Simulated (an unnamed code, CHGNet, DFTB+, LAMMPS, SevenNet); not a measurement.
## Vacancy formation energy of fcc Au: levels of theory against measurement

Reference value: 0.89 ± 0.04 eV (measured, no zero-point or thermal correction, monovacancy; as tabulated in Mehl and Papaconstantopoulos (1996), arXiv:mtrl-th/9602003).

```csv
level (code),value (eV),difference (eV)
MEAM library.meam-Au (LAMMPS),0.85,-0.040
GFN1-xTB as cut by DFTB+,0.37,-0.52
CHGNet-r²SCAN,0.15,-0.74
SevenNet-0,0.26,-0.63
SevenNet-l3i5,0.41,-0.48
PBE (unnamed code),0.45,-0.44
r²SCAN (unnamed code),0.47,-0.42
HSE06 (unnamed code),0.63,-0.26
```

Leaving aside HSE06 (doubt noted below): Of the ranked levels MEAM library.meam-Au (-0.040 eV) comes nearest. Among them CHGNet-r²SCAN (-0.74 eV) misses by most.

Density-functional levels without +SOC have no spin–orbit coupling. Sites in the supercell: MEAM library.meam-Au 256, GFN1-xTB as cut by DFTB+ 32, CHGNet-r²SCAN 108, SevenNet-0 108, SevenNet-l3i5 108, PBE 108, r²SCAN 108, HSE06 108. GFN1-xTB as cut by DFTB+: the method was fitted mainly to molecules. GFN1-xTB as cut by DFTB+: codes differ in how they cut the long-range tail of xTB's charge interaction in a crystal, so the value belongs to this code. HSE06: the k mesh is coarse. HSE06: exact exchange on metals is sensitive to the k mesh and can open a false gap. HSE06: the run warned that the count of filled bands differs between k points. Each level is taken at its own relaxed cell. The unnamed code's density-functional and Hartree–Fock values are scalar-relativistic unless marked +SOC, with PAW data made under PBE.

Empirical potentials (MEAM library.meam-Au) are fitted to chosen data: where that held the value shown, agreement is built in, and what lay outside the fit can be far off. Machine-learned potentials (CHGNet-r²SCAN, SevenNet-0, SevenNet-l3i5) are trained on DFT data: a solid inside that data is no test of them.

Differences are worked out from the printed values.

The unnamed code is an electronic-structure program.
